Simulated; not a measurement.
C:
```cif
data_C2
_chemical_formula_sum 'C2'
_space_group_name_H-M_alt 'P 1'
_space_group_IT_number 1
_cell_length_a 2.51289
_cell_length_b 2.51289
_cell_length_c 2.51289
_cell_angle_alpha 60.000
_cell_angle_beta 60.000
_cell_angle_gamma 60.000
loop_
_space_group_symop_operation_xyz
  'x, y, z'
loop_
_atom_site_label
_atom_site_type_symbol
_atom_site_fract_x
_atom_site_fract_y
_atom_site_fract_z
_atom_site_occupancy
C1 C 0.50000 0.50000 0.50000 1
C2 C 0.75000 0.75000 0.75000 1
```

A property workflow with DFT-PBEsol with PAW potentials, all on one shared machine, so costs are rough. They are CPU times relative to one bare SCF run on the 13×13×13 mesh.

```tsv
step	k-mesh, cutoff	relative cost
first relaxation (29 steps from a strongly distorted tetragonal cell)	14×14×14, 420 eV	70
final relaxation	13×13×13, 420 eV	2
SCF, bands and DOS	13×13×13, 420 eV	6
effective masses	13×13×13, 420 eV	1
optical spectrum (independent particles)	11×11×11, 420 eV	7
HSE06 SCF and levels	10×10×10, 420 eV	60
elastic tensor (finite strains)	13×13×13, 420 eV	20
ε∞ and Born charges (DFPT)	13×13×13, 420 eV	40
six volumes for the equation of state	13×13×13, 420 eV	8
```

What the dearer levels buy for the gap (measured 5.48 eV: 0 K or low temperature; as given in arXiv:1206.3780):

```tsv
level	k-mesh, cutoff	gap (eV)	cost per irreducible k-point (with the extra band points)	miss (eV)
PBEsol	13×13×13, 420 eV	4.03	1	-1.45
HSE06	10×10×10, 420 eV	5.31	100	-0.17
```

The cheapest level within 20 % of the measured gap is HSE06.

Two routes to the bulk modulus. The equation of state gives 450 GPa at cost 8; the elastic tensor gives K_Reuss = 450 GPa at cost 20, with the shear constants besides. The equation of state is cheaper. The moduli differ by 0.0 %.

Two routes to ε∞ (mean of the diagonal, meshes as listed). Independent particles give 6.03 at cost 7; DFPT with local fields gives 5.87 at cost 40 (that run also yields Born charges); measured 5.70.

Space group Fd-3m (diamond). The cell was relaxed with PBEsol under the symmetry of its start.

Potentials: the later of the program's two PAW sets.
